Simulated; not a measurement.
System: 2H WSe2. Method: revPBE (plane waves, PAW).

Settings: plane-wave cutoff 520 eV, 12×12×4 k mesh (along the axes of the cell as run), Fermi–Dirac smearing 0.01 eV, no spin polarisation, scalar-relativistic PAW data made under PBE.

The cell is scaled about the volume at which its relaxation stopped (30.325 Å³/atom), on a nearly flat energy curve:

Shape and atoms are relaxed at each volume.

```csv
V (Å³/atom),direct gap at Γ (eV),smallest gap on the k mesh (eV),c (Å)
29.112,3.058,1.492,18.081
29.718,3.068,1.493,18.458
30.325,3.072,1.491,18.827
30.931,3.079,1.491,19.204
31.538,3.084,1.491,19.579
```

The fundamental gap (1.49 eV at 30.325 Å³/atom, with added k points) lies elsewhere than Γ–Γ.

Measured, for comparison: band gap 1.2 eV (room temperature, no zero-point or thermal correction, bulk 2H; as tabulated in Bastos et al. (2019), arXiv:1903.08112).

Note: revPBE has no dispersion term and hardly binds the layers. The relaxation started at 20.1 Å³/atom and drifted to 30.3 Å³/atom, so the layers lie much too far apart at every volume here. The gaps are those of nearly isolated layers, which is why they hardly change with c, and they are not like for like with the measured gap of bulk 2H.

Spin–orbit coupling is not included.
